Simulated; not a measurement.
Pb (fcc (Cu type), Fm-3m) is relaxed with plane-wave PAW PBE. What lattice parameters of the conventional cell result?

a = 5.041 Å.

Measured, for comparison: a (Å) 4.902 [static lattice; 0 K; as given in Gábor I. Csonka, John P. Perdew, Adrienn Ruzsinszky et al., Physical Review B (2009), arXiv:0903.4037] against 5.041. The calculation is for a static lattice.

The PBE relaxation kept the symmetry of its start. Spin–orbit coupling is left out wherever it is not named.

Potentials: the later of the program's two PAW sets.
